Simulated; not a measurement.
Surface energy of some transition metals

Method: PBEsol (PAW). "Average" means over crystal faces, each run as an unreconstructed 1×1 slab. References are experimental estimates for no single face, drawn mainly from surface tensions of the liquid metals and extrapolated to 0 K.

Values in J/m².

| solid | reference | PBEsol | error (%) |
|---|---|---|---|
| fcc Pd (average) | 2 | 1.89 | -5.5 |
| fcc Ir (average) | 3 | 3.13 | +4.3 |
| bcc Mo (average) | 2.9 | 3.34 | +15.2 |
| fcc Cu (average) | 1.83 | 1.81 | -1.1 |
| fcc Au (average) | 1.5 | 1.15 | -23 |
| bcc V (average) | 2.6 | 2.81 | +8.1 |
| fcc Pt (average) | 2.49 | 2.14 | -14.1 |
| fcc Ag (average) | 1.25 | 1.11 | -11.2 |
| fcc Rh (average) | 2.7 | 2.72 | +0.7 |

Over these 9 values the mean error is -3.0 %, the mean absolute error 9.3 % (median 8.1 %), and the worst case fcc Au (average) at -23 %; the value is below the reference in 5 of 9 cases.

The extrapolation from the liquid and the unknown mix of faces make these references uncertain, so small errors in the table say little.

Spin–orbit coupling is left out, also for the solids with elements from indium on (fcc Ir, fcc Au, fcc Pt); its size isn't shown.

Differences are worked out from the printed values.

Each level is taken at its own relaxed cell. The program's density-functional and Hartree–Fock values are scalar-relativistic unless marked +SOC, with PAW data made under PBE.

Not in this set, of the transition metals with a reference value in our tables and a result at some level: 4 for a reference of another kind, counted apart (bcc Fe, bcc Nb, fcc Ni, bcc Ta); 1 for sources at odds (bcc W). These can be a level's worst cases. Values held back for tests aren't counted. Layered and molecular crystals are counted apart. The metals Ce to Yb are counted apart.

References as tabulated in Patra et al. (2017), arXiv:1702.08515; Mehl and Papaconstantopoulos (1996), arXiv:mtrl-th/9602003.

The program is a quantum-chemistry and plane-wave code.
